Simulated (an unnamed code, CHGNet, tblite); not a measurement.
**Ladder of methods for the lattice parameter a of tetradymite Bi2Te3**

Reference value: 4.386 Å (measured, temperature not stated, no zero-point or thermal correction; as tabulated in Luo et al. (2012), arXiv:1308.1523).

| level (code) | value (Å) |
|---|---|
| GFN2-xTB (tblite) | 4.274 |
| CHGNet 0.3.0 | 4.427 |
| LDA (unnamed code) | 4.353 |
| PBE (unnamed code) | [?] |
| PBEsol (unnamed code) | [?] |
| PBE-D3(BJ) (unnamed code) | 4.387 |
| PBE-D4 (unnamed code) | 4.385 |
| r²SCAN (unnamed code) | [?] |
| r²SCAN-D4 (unnamed code) | [?] |
| r²SCAN+rVV10 (unnamed code) | 4.394 |
| HSE06 (unnamed code) | 4.391 |
| PBE0 (unnamed code) | 4.390 |

Complete the blanks.


- PBE (unnamed code), value (Å): 4.448
- PBEsol (unnamed code), value (Å): 4.381
- r²SCAN (unnamed code), value (Å): 4.419
- r²SCAN-D4 (unnamed code), value (Å): 4.401

Differences against the reference: GFN2-xTB -2.55 %, CHGNet 0.3.0 +0.93 %, LDA -0.75 %, PBE +1.41 %, PBEsol -0.11 %, PBE-D3(BJ) +0.02 %, PBE-D4 -0.02 %, r²SCAN +0.75 %, r²SCAN-D4 +0.34 %, r²SCAN+rVV10 +0.18 %, HSE06 +0.11 %, PBE0 +0.09 %.

Leaving aside GFN2-xTB (doubt noted below), CHGNet 0.3.0 (doubt noted below): The reference's temperature isn't stated, so close values are not ranked against it. Off by more than 1.25 %, or 1.75 % on the side where a correction would as a rule narrow the miss (bounds picked here): PBE (+1.41 %).

The measured value isn't corrected to a static lattice, so vibrations enter the comparison.  Density-functional levels without +SOC have no spin–orbit coupling. GFN2-xTB, CHGNet 0.3.0: the cell has another shape than the first-principles one, perhaps another minimum in the same group. GFN2-xTB: the method was fitted mainly to molecules. GFN2-xTB: the run uses a supercell at the zone centre in place of a k mesh. CHGNet 0.3.0: the cell moved over 20 % in volume from its start. LDA: LDA has no dispersion term either, though it tends to give short spacings of layers, chains or molecules. PBE, r²SCAN, HSE06, PBE0: for a layered or molecular solid the relaxed cell lies over 5 % above the published volume, where the minimum can be shallow. A close a there goes with too long a c axis. PBE, PBEsol, r²SCAN, HSE06, PBE0: the cell comes from a level without a dispersion term, which matters for the spacing of layers, chains or molecules. Cutoffs and k meshes differ between the levels. The unnamed code's density-functional and Hartree–Fock values are scalar-relativistic unless marked +SOC, with PAW data made under PBE.

Machine-learned potentials (CHGNet 0.3.0) are trained on DFT data: a solid inside that data is no test of them.

Differences are worked out from the printed values.
